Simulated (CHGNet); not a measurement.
## 1T (CdI2-type) HfSe₂

The numbers are results of the machine-learned potential CHGNet 0.3.0 (trained on PBE and PBE+U data), not measurements.

Cell (relaxed at this level):

```yaml
crystal:
  lattice:
    - [3.77483, 0.00000, 0.00000]
    - [-1.88742, 3.26910, 0.00000]
    - [0.00000, 0.00000, 6.70138]
  atoms:
    - { symbol: Hf, position: [0.00000, 0.00000, 0.00000] }
    - { symbol: Se, position: [0.33333, 0.66667, 0.23466] }
    - { symbol: Se, position: [0.66667, 0.33333, 0.76534] }
```

For 1T (CdI2-type) HfSe₂, the lattice constant a is 3.775 Å. The lattice parameter c is 6.701 Å.

Measured, for comparison: lattice constant a 3.748 Å (temperature not stated, not corrected to a static lattice; as tabulated in Björkman (2014), arXiv:1406.2436); lattice parameter c 6.153 Å (temperature not stated, zero-point anharmonic expansion removed (computed with revB86b-DF2); no thermal correction; as tabulated in Björkman (2014), arXiv:1406.2436). Computed (rounded) less measured: lattice constant a +0.7 %, lattice parameter c +8.9 %.

A machine-learned potential is trained on density-functional data: it inherits that level's misses and adds fitting errors of its own.

Note: the model's c/a of 1.78 is far from the 1.64 of the starting cell; this model's volume lies 10 % above that of the starting cell (a measured, published or database cell).
